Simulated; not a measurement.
EuO (rock salt): measured values beside static-lattice DFT from the program (plane waves, PAW), each functional on its own relaxed cell.

Basis and source of the measured values:
- a, V: 0 K or low temperature; 10 K; as given in arXiv:1203.6771
- B₀: room temperature; sources disagree; as given in arXiv:1003.2039
- gap: compiled measured gap; kind and temperature not stated; temperature not stated; sources disagree; as given in Manish Kothakonda, Aaron D. Kaplan, Eric B. Isaacs et al., ACS Materials Au (2022), arXiv:2208.02841
- ΔH_f: room temperature; 298 K; as given in Amanda Wang, Ryan Kingsbury, Matthew McDermott et al., Scientific Reports (2021), doi:10.1038/s41598-021-94550-5

```json
[
 {"quantity": "a (Å)", "measured": "5.127", "PBEsol": "[?]"},
 {"quantity": "V (Å³/atom)", "measured": "16.85", "PBEsol": "[?]"},
 {"quantity": "B₀ (GPa)", "measured": "118", "PBEsol": "[?]"},
 {"quantity": "gap (eV)", "measured": "1.12", "PBEsol": "[?]"},
 {"quantity": "ΔH_f (eV/atom)", "measured": "-3.06", "PBEsol": "[?]"}
]
```

**Question.** Some entries are withheld; supply them.

**Answer.** 
- a (Å), PBEsol: 4.968
- V (Å³/atom), PBEsol: 15.33
- B₀ (GPa), PBEsol: 111
- gap (eV), PBEsol: 0.00
- ΔH_f (eV/atom), PBEsol: -2.90

Where the basis is not the static lattice, differences also hold thermal and zero-point effects, which the calculations leave out.

Caveat: open 4f shells can settle in a state that is not the lowest. Spin orders computed, not proven ground states: EuO, rock salt ferromagnetic. The cell was relaxed under the symmetry of its start. No Hubbard U is applied. Scalar-relativistic: spin–orbit coupling is off unless named, which matters more the heavier the elements.

Potentials: the later of the program's two PAW sets.

The program is a plane-wave DFT code.

Formation energies count from the lowest solids of the elements computed at the same level, not from gases.
